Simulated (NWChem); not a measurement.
# HF/def2-QZVPD run of P2 (diphosphorus)

Aim: the vertical ionisation energy of P2 (diphosphorus) at HF/def2-QZVPD, from 2 runs. 

The calculation is run with NWChem 7.3.0.

**Experimental background.**

From NIST CCCBDB, for the gas: vertical ionisation energy 10.62 eV.

How close the calculation comes is told below.

## 1. The molecule

P2 has 2 atoms, charge 0, and is taken as a singlet. As SMILES, `P#P`. Geometry: the measured bond length.

Bond lengths: P1–P2 1.893 Å.

## 2. The energy at HF/def2-QZVPD

geom.xyz reads:

```xyz
2
P2
P      0.000000     0.000000     0.000000
P      0.000000     0.000000     1.893400
```

geom.nw reads:

```
START geom
TITLE "P2"
memory stack 880 mb heap 220 mb global 1100 mb
GEOMETRY noautosym nocenter noautoz
   load geom.xyz
END
BASIS spherical bse
   P library def2-QZVPD
END
SCF
   thresh 1e-08
   maxiter 80
   print low
END
TASK scf energy
```

Run with:

```sh
$ nwchem geom.nw > geom.out
```

Output:

```text
Northwest Computational Chemistry Package (NWChem) 7.3.0
             --------------------------------------------------------

           Job information
           ---------------

    nwchem branch   = 7.3.0
    use scalapack   = T
    input           = geom.nw
    prefix          = geom.
    data base       = ./geom.db
    status          = startup
    nproc           =        1

           Memory information
           ------------------

    heap     =     28835834 doubles =      220.0 Mbytes
    stack    =    115343359 doubles =      880.0 Mbytes
    global   =    144179200 doubles =     1100.0 Mbytes (distinct from heap & stack)
    total    =    288358393 doubles =     2200.0 Mbytes
    verify   = yes
    hardfail = no

           Directory information
           ---------------------

  0 permanent = .
  0 scratch   = .

                                NWChem Input Module
                                -------------------

                                        P2
                                        --

 Scaling coordinates for geometry "geometry" by  1.889725989
 (inverse scale =  0.529177249)

                             Geometry "geometry" -> ""
                             -------------------------

 Output coordinates in angstroms (scale by  1.889725989 to convert to a.u.)

  No.       Tag          Charge          X              Y              Z
 ---- ---------------- ---------- -------------- -------------- --------------
    1 P                   15.0000     0.00000000     0.00000000     0.00000000
    2 P                   15.0000     0.00000000     0.00000000     1.89340000

      Atomic Mass
      -----------

      P                 30.973760

 Effective nuclear repulsion energy (a.u.)      62.8841665918

            Nuclear Dipole moment (a.u.)
            ----------------------------
        X                 Y               Z
 ---------------- ---------------- ----------------
     0.0000000000     0.0000000000    53.6701078017

            XYZ format geometry
            -------------------
     2
 geometry
 P                     0.00000000     0.00000000     0.00000000
 P                     0.00000000     0.00000000     1.89340000

 ==============================================================================
                                internuclear distances
 ------------------------------------------------------------------------------
       center one      |      center two      | atomic units |  angstroms
 ------------------------------------------------------------------------------
    2 P                |   1 P                |     3.57801  |     1.89340
 ------------------------------------------------------------------------------
                         number of included internuclear distances:          1
 ==============================================================================

                      Basis "ao basis" -> "" (spherical)
                      -----
  [basis functions not shown]

 Summary of "ao basis" -> "" (spherical)
 ------------------------------------------------------------------------------
       Tag                 Description            Shells   Functions and Types
 ---------------- ------------------------------  ------  ---------------------
 P                         def2-QZVPD               24       76   10s6p5d2f1g

                                 NWChem SCF Module
                                 -----------------

                                        P2

  ao basis        = "ao basis"
  functions       =   152
  atoms           =     2
  closed shells   =    15
  open shells     =     0
  charge          =   0.00
  wavefunction    = RHF
  input vectors   = atomic
  output vectors  = ./geom.movecs
  use symmetry    = F
  symmetry adapt  = F

 Forming initial guess at       0.2s

 Starting SCF solution at       2.3s

       Final RHF  results
       ------------------

         Total SCF energy =   -681.499463347706
      One-electron energy =  -1068.592630264365
      Two-electron energy =    324.209000324850
 Nuclear repulsion energy =     62.884166591810

        Time for solution =     97.7s

 Task  times  cpu:      100.0s     wall:      100.0s
 Total times  cpu:      100.0s     wall:      100.0s
```

Run time: 1.7 min. Hardware: 1 thread of Intel Xeon Platinum 8259CL at 2.50GHz (Skylake/Cascade Lake), shared host; peak memory 0.12 GiB.

## 3. The doublet cation, same level

mymol.nw reads:

```
start mymol
memory stack 880 mb heap 220 mb global 1100 mb
charge 1

geometry units angstroms noautosym nocenter noautoz
   P      0.000000     0.000000     0.000000
   P      0.000000     0.000000     1.893400
end

basis spherical bse
   * library def2-QZVPD
end

scf
   nopen 1
   uhf
   thresh 1e-08
   maxiter 80
   noprint "final vectors analysis"
end

task scf energy
```

Run with:

```sh
$ nwchem mymol.nw > mymol.out
```

Output:

```text
[...]
  functions       =   152
[...]
  wavefunction    = UHF
[...]
         Total SCF energy =   -681.129539432354
      One electron energy =  -1059.621414977084
      Two electron energy =    315.607708952920
 Nuclear repulsion energy =     62.884166591809
                       Sz =      0.5000
                 Sz(Sz+1) =      0.7500
                      S^2 =      0.7865
[...]
```

Wall time 2.5 min (1 thread of Intel Xeon Platinum 8259CL at 2.50GHz (Skylake/Cascade Lake), shared host); peak memory 0.12 GiB.

## 4. Outcome

At HF/def2-QZVPD:

| quantity | value |
| --- | --- |
| singlet P2: total energy | -681.49946 Eh |
| doublet cation: total energy | -681.12954 Eh |
| doublet cation: ⟨S²⟩ | 0.786 |
| vertical ionisation energy (to the doublet cation) | 10.066 eV |

What this shows: The vertical ionisation energy comes to 10.07 eV (971 kJ/mol). The measured vertical value is 10.62 eV (NIST CCCBDB): this level is 0.55 eV (5 %) too low.
